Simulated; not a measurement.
**Rock-salt BaO: properties by level of theory**

Reference values: lattice constant a 5.54 Å (measured, 300 K, not corrected to a static lattice; as tabulated in Santana et al. (2016), arXiv:1608.06321); bulk modulus 74.1 GPa (measured, 300 K, not corrected to a static lattice; as tabulated in Santana et al. (2016), arXiv:1608.06321); cohesive energy 5.08 ± 0.03 eV/atom (worked out here from tabulated enthalpies at 298 K, copied from a table, unchecked, brought to a static lattice with a Debye model, atoms in their spin–orbit ground levels; inputs from the CRC Handbook); band gap 4.4 eV (measured, temperature not stated, no zero-point or thermal correction; as tabulated in Abedi et al. (2022), arXiv:2211.14644).

| level (code) | lattice constant a (Å) | bulk modulus B0 (GPa) | cohesive energy (eV/atom) | band gap (eV) |
|---|---|---|---|---|
| PBEsol | 5.490 | 77.8 | 5.35 | 1.94 |
| PBEsol-D3(BJ) | 5.441 | 83.6 | 5.62 | 1.73 |
| LC-ωPBE | 5.526 | 77.6 | 5.10 | 8.52 |
| PBE0-D3(BJ) | 5.480 | 81.2 | 5.09 | 3.93 |

Differences from the reference values (errors of the level alone only where the reference is corrected to a static lattice):

| level | lattice constant a (%) | bulk modulus (%) | cohesive energy (eV/atom) | band gap (eV) |
|---|---|---|---|---|
| PBEsol | -0.90 | +5.0 | +0.27 | -2.46 |
| PBEsol-D3(BJ) | -1.79 | +12.8 | +0.54 | -2.67 |
| LC-ωPBE | -0.25 | +4.7 | +0.02 | +4.12 |
| PBE0-D3(BJ) | -1.08 | +9.6 | +0.01 | -0.47 |

Nearest: lattice constant a, not ranked (reference at room or unstated temperature); bulk modulus, not ranked (reference at room or unstated temperature); cohesive energy, not ranked (one source); band gap, not ranked (one source).

Computed values are for a static lattice. Levels without +SOC have no spin–orbit coupling; where heavier elements are present it shifts gaps, mostly down, and can invert bands.  Band gaps are at the level's own relaxed cell, except PBEsol's, which is at the measured cell, so gaps also differ between levels through the cell. Cutoffs and k meshes differ between the levels. The program's density-functional and Hartree–Fock values are scalar-relativistic unless marked +SOC, with PAW data made under PBE.

The program's density-functional and Hartree–Fock values are scalar-relativistic unless marked +SOC, with PAW data made under PBE.

Differences are worked out from the printed values.

Free atoms are spin-polarised, in the lowest state found; at levels without +SOC their spin–orbit coupling is left out.

The computed numbers hold no vibrational or temperature effects.

The program is a quantum-chemistry and plane-wave code.
